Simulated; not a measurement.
## Data sheet: SnSe2 (DFT)

SnSe$_{2}$:
```
CELL_PARAMETERS angstrom
      3.87225     0.00000     0.00000
     -1.93613     3.35347     0.00000
      0.00000     0.00000     7.01282
ATOMIC_POSITIONS crystal
  Sn 0.00000 0.00000 0.00000
  Se 0.33333 0.66667 0.22735
  Se 0.66667 0.33333 0.77265
```

Space group P-3m1 (No. 164), CdI2 type; conventional cell a = 3.872 Å, b = 3.872 Å, c = 7.013 Å, α = 90.00°, β = 90.00°, γ = 120.00°.

Method: DFT-PBE with PAW potentials. Geometry: relaxed at this level of theory. Other levels are named where they apply.

**Cell and energy**

```json
{
 "volume_per_atom": "30.35 Å³",
 "density": "5.04 g/cm³",
 "Formation energy from the elements (no fitted shifts)": "-0.34 eV/atom"
}
```

**Electronic structure**

```json
{
  "band_gap": "0.69 eV (indirect)",
  "valence_band_maximum": "off the standard path, at k = (0.000, 0.138, -0.146) in fractions of the reciprocal vectors",
  "conduction_band_minimum": "at L (3 equivalent valleys)",
  "smallest_direct_gap_on_the_standard_path": "1.08 eV",
  "electron_effective_mass": "0.21, 0.61, 13 mₑ (principal values)",
  "hole_effective_mass": "0.19, 1.5, 6.6 mₑ (principal values)"
}
```

Measured values beside these (the calculation is for a static lattice, so differences also hold thermal and zero-point effects unless the basis says static lattice):

| quantity | measured | PBE | basis and source |
|---|---|---|---|
| gap (eV) | 0.98 | 0.69 (no spin–orbit coupling) | indirect; temperature not stated; as given in Joseph M. Gonzalez, Ivan I. Oleynik, Physical review. B. (2016), arXiv:1609.04381 |
| c (Å) | 6.140 | 7.013 | temperature not stated; as given in Joseph M. Gonzalez, Ivan I. Oleynik, Physical review. B. (2016), arXiv:1609.04381 |
| ΔH_f (eV/atom) | -0.43 | -0.34 | room temperature; 298 K; as given in Yubo Zhang, Daniil A. Kitchaev, Julia Yang et al., npj Computational Materials (2018), doi:10.1038/s41524-018-0065-z |

The PBE relaxation kept the symmetry of its start. The volume lies over 15 % above that of the usual cell of this phase: another minimum, or an error of the functional. A crystal of weakly bound layers computed without a dispersion correction: the cell and the soft elastic constants depend strongly on that. The references are the lowest solids computed at this level, not always the standard phases. Scalar-relativistic: spin–orbit coupling is off unless named, which matters more the heavier the elements.

Potentials: the later of the program's two PAW sets.
